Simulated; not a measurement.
## V: computed property card

V (bcc (W type), space group No. 229), a = 2.9580 Å, b = 2.9580 Å, c = 2.9580 Å, α = 90.00°, β = 90.00°, γ = 90.00°; the cell used has 1 atom.

Space group Im-3m (No. 229), bcc (W type); conventional cell a = b = c = 2.958 Å, α = β = γ = 90.00°.

Method: the unnamed program at the PBEsol level (PAW). The cell and atoms are relaxed at this level. Other levels are named where they apply.

### Cell and energy

- Volume per atom = 12.94 Å³
- Density = 6.54 g/cm³

### Electronic structure

* **Electronic character**: metallic (no gap)
* **Density of states at the Fermi level**: 1.7 states/eV per atom (mean over ±0.08 eV)

### Magnetism

- Magnetic order: non-magnetic (starting moments vanished)

### Mechanics

- Bulk modulus (Birch–Murnaghan fit): 197 GPa
- Pressure derivative B′: 3.8
- Elastic constants (relaxed ions, GPa): C11 = 293, C12 = 149, C44 = 21.5
- Mechanical stability: stable (all eigenvalues of C positive)
- Hill bulk and shear moduli: 197 and 35.7 GPa
- Young's modulus: 101 GPa
- Poisson's ratio: 0.41
- Debye temperature from the elastic constants: 336 K

Measured values beside these (the calculation is for a static lattice, so differences also hold thermal and zero-point effects unless the basis says static lattice):

| quantity | measured | PBEsol | basis and source |
|---|---|---|---|
| a (Å) | 3.021 | 2.958 | static lattice; 0 K; static lattice: zero-point anharmonic expansion removed; as given in Daniel Mejia-Rodriguez, S. B. Trickey, Physical review. B. (2018), arXiv:1807.09216 |
| B₀ (GPa) | 161 | 197 | static lattice; 0 K; corrected for temperature and zero-point phonon effects; as given in H. Levämäki, M. P. J. Punkkinen, K. Kokko et al., Physical Review B (2014), arXiv:1402.3671 |
| C11 (GPa) | 232 | 293 | 0 K or low temperature; 0 K; extrapolated to 0 K; zero-point effects included; as given in Rui Wang, Xiaoxiao Ma, Linfeng Zhang et al., Physical Review Materials (2022), arXiv:2209.12322 |
| C12 (GPa) | 119 | 149 | 0 K or low temperature; 0 K; extrapolated to 0 K; zero-point effects included; as given in Rui Wang, Xiaoxiao Ma, Linfeng Zhang et al., Physical Review Materials (2022), arXiv:2209.12322 |
| C44 (GPa) | 46.0 | 21.5 | 0 K or low temperature; 0 K; extrapolated to 0 K; zero-point effects included; as given in Rui Wang, Xiaoxiao Ma, Linfeng Zhang et al., Physical Review Materials (2022), arXiv:2209.12322 |

The cell was relaxed with PBEsol under the symmetry of its start. The workflow began spin-polarised and lost its moments. The volume moved by 22 % from the start of the relaxation. As this level gives no gap, shear constants depend on the k-mesh and smearing (Fermi–Dirac, 0.1 eV here). On the denser mesh and wider smearing of the elastic run this cell carries a stress of 0.4 GPa.

Potentials: the later of the program's two PAW sets.
